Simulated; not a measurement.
**NaPH2 (triplet): correlated methods under varied settings at scale of all distances = 2.426**

Aim: run NaPH2 (triplet) at one geometry under a spread of methods and options, and see what each costs and gives.

Computed with an electronic-structure code, Gaussian basis. Level: the settings change from run to run.

40 further runs of the same task are left out: 19 for a known fault of the program, 14 that didn't finish, 7 set aside as unsound or not needed.

## (1) What is computed

The geometry derives from a PBE0/def2-TZVP stationary point (not a proven minimum). All distances are scaled together.

4 atoms, charge 0, spin multiplicity 3.

Atoms are counted from 1 here; the program's logs count them from 0.

No contacts short enough for the rule that draws bonds.

## (2) CASCI(2,4)/6-31G

in.yaml reads:

```yaml
crystal:
  periodic: [false, false, false]
  atoms:
    - {symbol: P, position_ang: [0.000000, 0.104530, 3.603918]}
    - {symbol: Na, position_ang: [0.000000, -0.033956, -5.346877]}
    - {symbol: H, position_ang: [0.000000, 0.852470, 6.986007]}
    - {symbol: H, position_ang: [0.000000, -3.290148, 4.221592]}
basis:
  gaussian: {orbitals: 6-31G}
magnetization: {spin_polarized: false, initial_magnetization: 2}
correlation: {active_space: {window: {electrons: 2, orbitals: 4}, fixed_orbitals: true}}
scf: {lower_state_search: full}
```

Command:

```bash
> dft run in.yaml --threads 1 --pin off --events-out ev --progress --plain --max-ram 2393MiB
```

Output, shortened:

```text
Functional definition: HF
  name "HF"
  cite "Fock, Z. Phys. 61, 126 (1930) doi:10.1007/BF01340294"
  parent pbe
[...]
338 factors; integrals over basis functions are off by at most 2.1e-4 eV
[...]
mean field -13696.36960988 eV, -503.3322994304 hartree, gradient 5.0e-6 eV, S^2 2.000000; 34 other end points of the search recorded, 0 dependent functions left out
reference -13696.36960988 eV, -503.3322994304 hartree; 15, 13 occupied and 15, 17 virtual orbitals, 338 factors
state -13696.36960988 eV, -503.3322994304 hartree
Total energy: -13696.36960988 eV, -503.3322994304 hartree
```

It took 0.87 s on 1 thread of AMD EPYC 9B45, shared host.

From the report: 16 determinants; active occupations 1.00, 1.00, 0.00, 0.00. 

## (3) CCSDT on ROHF/6-31G

in.yaml, as its differences from that of step 2:

```diff
@@ -10,3 +10,2 @@
 magnetization: {spin_polarized: false, initial_magnetization: 2}
-correlation: {active_space: {window: {electrons: 2, orbitals: 4}, fixed_orbitals: true}}
-scf: {lower_state_search: full}
+correlation: {method: ccsdt, electrons: outside_noble_gas}
```

Launched as before.

Output, shortened:

```text
Functional definition: HF
  name "HF"
  cite "Fock, Z. Phys. 61, 126 (1930) doi:10.1007/BF01340294"
  parent pbe
[...]
548 factors; integrals over basis functions are off by at most 1.3e-7 eV
[...]
mean field -13696.36973079 eV, -503.3323038736 hartree, gradient 5.2e-6 eV, S^2 2.000000; 39 other end points of the search recorded, 0 dependent functions left out
[...]
determinant -13696.36973079 eV, -503.3323038736 hartree, with singles and doubles -13699.05552157 eV, -503.4310048644 hartree
determinant -13696.34552968 eV, -503.3314144993 hartree, with singles and doubles -13699.02493231 eV, -503.4298807296 hartree
determinant -13695.69065619 eV, -503.3073483425 hartree, with singles and doubles -13699.40149998 eV, -503.4437193364 hartree
determinant -13695.65696231 eV, -503.3061101152 hartree, with singles and doubles -13699.37255716 eV, -503.4426557073 hartree
[...]
determinant -13693.71944820 eV, -503.2349077850 hartree, with no singles and doubles
[...]
unrestricted determinant -13701.68292403 eV, -503.5275601239 hartree, S^2 3.9767
10 core orbitals not correlated: weight in the atoms' cores, before any rotation towards them, 1.000 or more for the frozen orbitals, at most 0.000 for the correlated occupied ones
reference -13693.71944820 eV, -503.2349077850 hartree; 5, 3 occupied and 15, 17 virtual orbitals, 548 factors
second order -4.78006383 eV of doubles, -0.01859169 eV of singles
cycle   1  -4.76859287 eV  change    -1.4e0 eV  update   2.6e-1
[...]
the amplitudes didn't converge, or were refused; trying again from the screening CCSD amplitudes
[...]
cycle 231  -11.54117312 eV  change   -6.4e-8 eV  update   3.4e-8
WARN: the results are in doubt because among natural orbitals full CI differs from the method by +3.096 eV
WARN: the results are in doubt because a second pair is broken (10.24)
Total energy: -13705.26062132 eV, -503.6590380742 hartree
In doubt: a second pair is broken (10.24)
In doubt: among natural orbitals full CI differs from the method by +3.096 eV
```

Wall time 16 s (1 thread of AMD EPYC 9B45, shared host).

From the report: correlation -11.5412 eV; T1 0.153; largest double amplitude 2.99. Mind the lines of doubt at the end of the log.

## (4) HF/6-31G

in.yaml, as its differences from that of step 3:

```diff
@@ -10,2 +10,4 @@
 magnetization: {spin_polarized: false, initial_magnetization: 2}
-correlation: {method: ccsdt, electrons: outside_noble_gas}
+hamiltonian: {xc: hf}
+scf: {lower_state_search: full}
+output: {orbitals: {seedname: orbitals}}
```

The command is unchanged.

Output, shortened:

```text
Functional definition: HF
  name "HF"
  cite "Fock, Z. Phys. 61, 126 (1930) doi:10.1007/BF01340294"
  parent pbe
[...]
338 factors; integrals over basis functions are off by at most 2.1e-4 eV
[...]
mean field -13696.36960988 eV, -503.3322994304 hartree, gradient 6.4e-6 eV, S^2 2.000000; 13 other end points of the search recorded, 0 dependent functions left out
reference -13696.36960988 eV, -503.3322994304 hartree; 15, 13 occupied and 15, 17 virtual orbitals, 338 factors
Total energy: -13696.36960988 eV, -503.3322994304 hartree
```

Run time: 0.66 s. Hardware: 1 thread of AMD EPYC 9B45, shared host.

## (5) HF/6-31G

in.yaml, as its differences from that of step 4:

```diff
@@ -9,5 +9,6 @@
   gaussian: {orbitals: 6-31G}
-magnetization: {spin_polarized: false, initial_magnetization: 2}
+magnetization: {spin_polarized: true, initial_magnetization: 2}
 hamiltonian: {xc: hf}
-scf: {lower_state_search: full}
+accuracy: high
+scf: {lower_state_search: light}
 output: {orbitals: {seedname: orbitals}}
```

Same command.

Output, shortened:

```text
Functional definition: HF
  name "HF"
  cite "Fock, Z. Phys. 61, 126 (1930) doi:10.1007/BF01340294"
  parent pbe
[...]
546 factors; integrals over basis functions are off by at most 3.3e-8 eV
[...]
mean field -13701.68292404 eV, -503.5275601241 hartree, gradient 4.2e-8 eV, S^2 3.976700; 4 other end points of the search recorded, 0 dependent functions left out
reference -13701.68292404 eV, -503.5275601241 hartree; 15, 13 occupied and 15, 17 virtual orbitals, 546 factors
Total energy: -13701.68292404 eV, -503.5275601241 hartree
```

Wall time 0.96 s (1 thread of AMD EPYC 9B45, shared host).

From the report: ⟨S²⟩ of the determinant 3.977 (pure triplet: 2.00). The determinant is far from a pure spin state, so its energy mixes those of several spin states (harmless only where they are near-degenerate, as at dissociation).

## (6) HF/6-31G

in.yaml, as its differences from that of step 5:

```diff
@@ -11,4 +11,3 @@
 hamiltonian: {xc: hf}
-accuracy: high
 scf: {lower_state_search: light}
-output: {orbitals: {seedname: orbitals}}
+output: {forces: true, orbitals: {seedname: orbitals}}
```

The command is unchanged.

Output, shortened:

```text
Functional definition: HF
  name "HF"
  cite "Fock, Z. Phys. 61, 126 (1930) doi:10.1007/BF01340294"
  parent pbe
[...]
338 factors; integrals over basis functions are off by at most 2.1e-4 eV
[...]
mean field -13701.68288361 eV, -503.5275586383 hartree, gradient 1.4e-5 eV, S^2 3.976700; 4 other end points of the search recorded, 0 dependent functions left out
[...]
reference -13701.68288361 eV, -503.5275586383 hartree; 15, 13 occupied and 15, 17 virtual orbitals, 338 factors
Total energy: -13701.68288361 eV, -503.5275586383 hartree
Atom 0 at     0.000000     0.104530     3.603918 Å, force     0.000000    -0.014496     0.020860 eV/Å
Atom 1 at     0.000000    -0.033956    -5.346877 Å, force    -0.000000     0.000001     0.000080 eV/Å
Atom 2 at     0.000000     0.852470     6.986007 Å, force    -0.000000    -0.003911    -0.017607 eV/Å
Atom 3 at     0.000000    -3.290148     4.221592 Å, force     0.000000     0.018406    -0.003334 eV/Å
Dipole moment:    -0.000000    -0.001651     0.002887 e Å
```

It took 0.33 s on 1 thread of AMD EPYC 9B45, shared host.

From the report: ⟨S²⟩ of the determinant 3.977 (pure triplet: 2.00). The determinant is far from a pure spin state, so its energy mixes those of several spin states (harmless only where they are near-degenerate, as at dissociation).

## (7) MRCISD+Q(relaxed)(8,6)/6-31G

in.yaml, as its differences from that of step 6:

```diff
@@ -9,5 +9,4 @@
   gaussian: {orbitals: 6-31G}
-magnetization: {spin_polarized: true, initial_magnetization: 2}
-hamiltonian: {xc: hf}
-scf: {lower_state_search: light}
-output: {forces: true, orbitals: {seedname: orbitals}}
+magnetization: {spin_polarized: false, initial_magnetization: 2}
+hamiltonian: {pseudopotentials: {relativity: none}}
+correlation: {method: fic_mrcisd_q_relaxed, electrons: all, active_space: {window: {electrons: 8, orbitals: 6}}}
```

Same command.

Output, shortened:

```text
Functional definition: HF
  name "HF"
  cite "Fock, Z. Phys. 61, 126 (1930) doi:10.1007/BF01340294"
  parent pbe
[...]
338 factors; integrals over basis functions are off by at most 2.1e-4 eV
[...]
mean field -13696.36960988 eV, -503.3322994304 hartree, gradient 5.0e-6 eV, S^2 2.000000; 29 other end points of the search recorded, 0 dependent functions left out
reference -13696.36960988 eV, -503.3322994304 hartree; 15, 13 occupied and 15, 17 virtual orbitals, 338 factors
state -13699.19643307 eV, -503.4361832665 hartree
contracted CI cycle   1: correlation 0.00000000 eV, 0.0000000000 hartree, residual 7.68e0 eV
contracted CI cycle   2: correlation -0.86165897 eV, -0.0316653832 hartree, residual 3.33e0 eV
contracted CI cycle   3: correlation -0.95491327 eV, -0.0350924155 hartree, residual 7.58e-1 eV
contracted CI cycle   4: correlation -0.96987565 eV, -0.0356422727 hartree, residual 5.24e-1 eV
[...]
contracted CI cycle  16: correlation -4.21195703 eV, -0.1547865659 hartree, residual 3.09e-4 eV
contracted CI cycle  17: correlation -4.21195703 eV, -0.1547865660 hartree, residual 1.68e-4 eV
contracted CI cycle  18: correlation -4.21195703 eV, -0.1547865660 hartree, residual 1.11e-4 eV
contracted CI cycle  19: correlation -4.21195703 eV, -0.1547865661 hartree, residual 1.03e-4 eV
contracted CI cycle  20: correlation -4.21195703 eV, -0.1547865661 hartree, residual 7.03e-5 eV
state -13697.66380846 eV, -503.3798603510 hartree; corrected -13706.05458896 eV, -503.6882158468 hartree
state -13697.66380846 eV, -503.3798603510 hartree; corrected -13706.05458896 eV, -503.6882158468 hartree
the orbitals are reached from a further start. From the first start the search ends at -13699.19417059 eV, -503.4361001217 hartree
WARN: the results are in doubt because another end's mean lies 1.533 eV lower, and its corrected mean 5.562 eV higher
Total energy: -13706.05458896 eV, -503.6882158468 hartree
In doubt: another end's mean lies 1.533 eV lower, and its corrected mean 5.562 eV higher
```

Wall time 3.9 s (1 thread of AMD EPYC 9B45, shared host).

From the report: 100 determinants; active occupations 2.00, 2.00, 1.16, 1.00, 1.00, 0.84. The program marks this result as in doubt; its last lines say why.

## (8) MP2 on UHF/6-31G

in.yaml reads:

```yaml
crystal:
  periodic: [false, false, false]
  atoms:
    - {symbol: P, position_ang: [0.000000, 0.104530, 3.603918]}
    - {symbol: Na, position_ang: [0.000000, -0.033956, -5.346877]}
    - {symbol: H, position_ang: [0.000000, 0.852470, 6.986007]}
    - {symbol: H, position_ang: [0.000000, -3.290148, 4.221592]}
basis:
  gaussian: {orbitals: 6-31G}
magnetization: {spin_polarized: true, initial_magnetization: 2}
correlation: {method: mp2, electrons: outside_noble_gas}
scf: {lower_state_search: light}
```

Same command.

Output, shortened:

```text
Functional definition: HF
  name "HF"
  cite "Fock, Z. Phys. 61, 126 (1930) doi:10.1007/BF01340294"
  parent pbe
[...]
338 factors; integrals over basis functions are off by at most 2.1e-4 eV
[...]
mean field -13701.68288361 eV, -503.5275586383 hartree, gradient 3.0e-6 eV, S^2 3.976700; 9 other end points of the search recorded, 0 dependent functions left out
10 core orbitals not correlated: weight in the atoms' cores, before any rotation towards them, 1.000 or more for the frozen orbitals, at most 0.000 for the correlated occupied ones
reference -13701.68288361 eV, -503.5275586383 hartree; 5, 3 occupied and 15, 17 virtual orbitals, 338 factors
second order -0.31785316 eV of doubles, -0.00000000 eV of singles
Total energy: -13702.00073677 eV, -503.5392395267 hartree
```

Wall time 0.24 s (1 thread of AMD EPYC 9B45, shared host).

From the report: ⟨S²⟩ of the determinant 3.977 (pure triplet: 2.00). The determinant is far from a pure spin state, so its energy mixes those of several spin states (harmless only where they are near-degenerate, as at dissociation).

## (9) MRCISD+Q(2,6)/6-31G

in.yaml reads:

```yaml
crystal:
  periodic: [false, false, false]
  atoms:
    - {symbol: P, position_ang: [0.000000, 0.104530, 3.603918]}
    - {symbol: Na, position_ang: [0.000000, -0.033956, -5.346877]}
    - {symbol: H, position_ang: [0.000000, 0.852470, 6.986007]}
    - {symbol: H, position_ang: [0.000000, -3.290148, 4.221592]}
basis:
  gaussian: {orbitals: 6-31G, point_charges: [{charge: 0.50, position_ang: [4.130, -0.798, -0.485]}]}
magnetization: {spin_polarized: false, initial_magnetization: 2}
correlation: {method: fic_mrcisd_q, electrons: all, active_space: {window: {electrons: 2, orbitals: 6}, states: [{multiplicity: 3, weights: [1, 1]}], root: 1}}
```

Launched as before.

Output:

```text
Functional definition: HF
  name "HF"
  cite "Fock, Z. Phys. 61, 126 (1930) doi:10.1007/BF01340294"
  parent pbe
  exchange = exact_x
  correlation = 0
548 factors; integrals over basis functions are off by at most 1.3e-7 eV
mean field evaluation 1: about -13692.8393 eV, gradient 6.3e0 eV
mean field evaluation 2: about -13692.8396 eV, gradient 6.3e0 eV
mean field evaluation 4: about -13693.1696 eV, gradient 7.1e0 eV
mean field evaluation 8: about -13693.5504 eV, gradient 5.6e0 eV
mean field evaluation 16: about -13695.4032 eV, gradient 6.8e-4 eV
mean field evaluation 32: about -13695.4019 eV, gradient 2.4e-1 eV
mean field evaluation 64: about -13695.3970 eV, gradient 9.8e-1 eV
mean field evaluation 96: about -13696.4319 eV, gradient 9.1e-1 eV
mean field evaluation 128: about -13696.4779 eV, gradient 9.9e-2 eV
mean field evaluation 160: about -13695.3417 eV, gradient 4.7e0 eV
mean field evaluation 192: about -13696.4762 eV, gradient 1.7e-1 eV
mean field evaluation 224: about -13696.4737 eV, gradient 4.4e-1 eV
mean field evaluation 256: about -13696.4321 eV, gradient 7.5e-3 eV
mean field evaluation 288: about -13695.3870 eV, gradient 4.9e-3 eV
mean field evaluation 320: about -13695.3867 eV, gradient 6.4e-2 eV
mean field -13696.47881389 eV, -503.3363126037 hartree, gradient 2.2e-6 eV, S^2 2.000000; 23 other end points of the search recorded, 0 dependent functions left out
[... 1 line left out ...]
state -13695.66707159 eV, -503.3064816245 hartree
state -13695.20986461 eV, -503.2896795777 hartree
contracted CI cycle   1: correlation 0.00000000 eV, 0.0000000000 hartree, residual 9.21e0 eV
contracted CI cycle   2: correlation -2.22922670 eV, -0.0819225704 hartree, residual 3.96e0 eV
contracted CI cycle   3: correlation -2.93355438 eV, -0.1078061349 hartree, residual 3.10e0 eV
contracted CI cycle   4: correlation -3.49953631 eV, -0.1286055873 hartree, residual 2.44e0 eV
contracted CI cycle   5: correlation -3.70286448 eV, -0.1360777596 hartree, residual 1.31e0 eV
contracted CI cycle   6: correlation -3.77985689 eV, -0.1389071788 hartree, residual 8.06e-1 eV
contracted CI cycle   7: correlation -3.81827500 eV, -0.1403190181 hartree, residual 6.70e-1 eV
contracted CI cycle   8: correlation -3.83199348 eV, -0.1408231630 hartree, residual 3.07e-1 eV
contracted CI cycle   9: correlation -3.83419932 eV, -0.1409042261 hartree, residual 1.12e-1 eV
contracted CI cycle  10: correlation 2.73486033 eV, 0.1005042633 hartree, residual 1.12e1 eV
contracted CI cycle  11: correlation -3.83428104 eV, -0.1409072292 hartree, residual 1.04e-1 eV
contracted CI cycle  12: correlation 2.72932546 eV, 0.1003008606 hartree, residual 1.11e1 eV
contracted CI cycle  13: correlation -3.83428856 eV, -0.1409075056 hartree, residual 1.06e-1 eV
contracted CI cycle  14: correlation 2.72446239 eV, 0.1001221461 hartree, residual 1.11e1 eV
contracted CI cycle  15: correlation -3.83429464 eV, -0.1409077290 hartree, residual 1.09e-1 eV
contracted CI cycle  16: correlation 2.72041138 eV, 0.0999732742 hartree, residual 1.11e1 eV
contracted CI cycle  17: correlation -3.83429940 eV, -0.1409079040 hartree, residual 1.11e-1 eV
contracted CI cycle  18: correlation 2.71697284 eV, 0.0998469102 hartree, residual 1.11e1 eV
contracted CI cycle  19: correlation -3.83430327 eV, -0.1409080462 hartree, residual 1.14e-1 eV
contracted CI cycle  20: correlation 2.71392620 eV, 0.0997349484 hartree, residual 1.11e1 eV
contracted CI cycle  21: correlation -3.83430659 eV, -0.1409081683 hartree, residual 1.16e-1 eV
contracted CI cycle  22: correlation 2.71106082 eV, 0.0996296474 hartree, residual 1.11e1 eV
contracted CI cycle  23: correlation -3.83430965 eV, -0.1409082806 hartree, residual 1.18e-1 eV
contracted CI cycle  24: correlation 2.70816169 eV, 0.0995231064 hartree, residual 1.11e1 eV
contracted CI cycle  25: correlation -3.83431270 eV, -0.1409083926 hartree, residual 1.20e-1 eV
contracted CI cycle  26: correlation 2.70496558 eV, 0.0994056517 hartree, residual 1.11e1 eV
[... 1163 lines left out ...]
contracted CI cycle 243: correlation -3.27076485 eV, -0.1201983912 hartree, residual 1.40e-3 eV
contracted CI cycle 244: correlation -3.27076495 eV, -0.1201983950 hartree, residual 1.16e-3 eV
contracted CI cycle 245: correlation -3.27076504 eV, -0.1201983984 hartree, residual 1.32e-3 eV
contracted CI cycle 246: correlation -3.27076527 eV, -0.1201984068 hartree, residual 2.68e-3 eV
contracted CI cycle 247: correlation -3.27076392 eV, -0.1201983572 hartree, residual 8.23e-3 eV
contracted CI cycle 248: correlation -3.27076477 eV, -0.1201983883 hartree, residual 1.66e-3 eV
contracted CI cycle 249: correlation -3.27076488 eV, -0.1201983924 hartree, residual 1.11e-3 eV
contracted CI cycle 250: correlation -3.27076495 eV, -0.1201983948 hartree, residual 9.41e-4 eV
contracted CI cycle 251: correlation -3.27076501 eV, -0.1201983971 hartree, residual 1.12e-3 eV
contracted CI cycle 252: correlation -3.27076527 eV, -0.1201984068 hartree, residual 3.58e-3 eV
contracted CI cycle 253: correlation -3.27076460 eV, -0.1201983820 hartree, residual 3.27e-3 eV
contracted CI cycle 254: correlation -3.27076483 eV, -0.1201983904 hartree, residual 1.14e-3 eV
contracted CI cycle 255: correlation -3.27076489 eV, -0.1201983927 hartree, residual 8.11e-4 eV
contracted CI cycle 256: correlation -3.27076493 eV, -0.1201983943 hartree, residual 8.73e-4 eV
contracted CI cycle 257: correlation -3.27076500 eV, -0.1201983968 hartree, residual 1.28e-3 eV
contracted CI cycle 258: correlation -3.27076533 eV, -0.1201984087 hartree, residual 4.03e-3 eV
contracted CI cycle 259: correlation -3.27076471 eV, -0.1201983860 hartree, residual 2.33e-3 eV
contracted CI cycle 260: correlation -3.27076485 eV, -0.1201983913 hartree, residual 1.11e-3 eV
contracted CI cycle 261: correlation -3.27076491 eV, -0.1201983933 hartree, residual 7.31e-4 eV
contracted CI cycle 262: correlation -3.27076494 eV, -0.1201983945 hartree, residual 7.17e-4 eV
contracted CI cycle 263: correlation -3.27076498 eV, -0.1201983960 hartree, residual 9.24e-4 eV
contracted CI cycle 264: correlation -3.27076511 eV, -0.1201984007 hartree, residual 2.28e-3 eV
contracted CI cycle 265: correlation -3.27076473 eV, -0.1201983869 hartree, residual 2.50e-3 eV
contracted CI cycle 266: correlation -3.27076488 eV, -0.1201983924 hartree, residual 9.87e-4 eV
contracted CI cycle 267: correlation -3.27076492 eV, -0.1201983939 hartree, residual 6.80e-4 eV
contracted CI cycle 268: correlation -3.27076495 eV, -0.1201983947 hartree, residual 5.54e-4 eV
contracted CI cycle 269: correlation -3.27076497 eV, -0.1201983955 hartree, residual 6.50e-4 eV
contracted CI cycle 270: correlation -3.27076504 eV, -0.1201983982 hartree, residual 1.65e-3 eV
contracted CI cycle 271: correlation -3.27076478 eV, -0.1201983887 hartree, residual 2.53e-3 eV
contracted CI cycle 272: correlation -3.27076490 eV, -0.1201983931 hartree, residual 7.98e-4 eV
contracted CI cycle 273: correlation -3.27076493 eV, -0.1201983941 hartree, residual 5.63e-4 eV
contracted CI cycle 274: correlation -3.27076495 eV, -0.1201983948 hartree, residual 5.26e-4 eV
contracted CI cycle 275: correlation -3.27076497 eV, -0.1201983956 hartree, residual 6.37e-4 eV
contracted CI cycle 276: correlation -3.27076502 eV, -0.1201983976 hartree, residual 1.39e-3 eV
contracted CI cycle 277: correlation -3.27076480 eV, -0.1201983895 hartree, residual 2.49e-3 eV
contracted CI cycle 278: correlation -3.27076491 eV, -0.1201983935 hartree, residual 7.26e-4 eV
contracted CI cycle 279: correlation -3.27076493 eV, -0.1201983943 hartree, residual 4.83e-4 eV
contracted CI cycle 280: correlation -3.27076495 eV, -0.1201983948 hartree, residual 4.37e-4 eV
contracted CI cycle 281: correlation -3.27076496 eV, -0.1201983954 hartree, residual 5.86e-4 eV
contracted CI cycle 282: correlation -3.27076504 eV, -0.1201983982 hartree, residual 2.02e-3 eV
contracted CI cycle 283: correlation -3.27076487 eV, -0.1201983921 hartree, residual 1.39e-3 eV
contracted CI cycle 284: correlation -3.27076492 eV, -0.1201983939 hartree, residual 5.41e-4 eV
state -13694.56195376 eV, -503.2658692933 hartree; corrected -13699.43203227 eV, -503.4448413772 hartree
state -13695.32794019 eV, -503.2940187754 hartree; corrected -13702.74713540 eV, -503.5666691705 hartree
state -13694.56195376 eV, -503.2658692933 hartree; corrected -13699.43203227 eV, -503.4448413772 hartree
the orbitals are reached from a further start. From the first start the search ends at -13695.07458477 eV, -503.2847081353 hartree
WARN: 3 active orbitals are nearly empty or full. The corrections depend on them more than the energy does, and are more stable in an active space without them
WARN: the results are in doubt because another end's mean lies 0.494 eV lower, and its corrected mean 2.863 eV higher
Total energy: -13699.43203227 eV, -503.4448413772 hartree
In doubt: another end's mean lies 0.494 eV lower, and its corrected mean 2.863 eV higher
```

Wall time 42 s (1 thread of AMD EPYC 9B45, shared host).

From the report: 36 determinants; active occupations (of the averaged states) 1.00, 0.50, 0.50, 0.00, 0.00, 0.00. Mind the lines of doubt at the end of the log.

(Continued in part 2 of 2.)
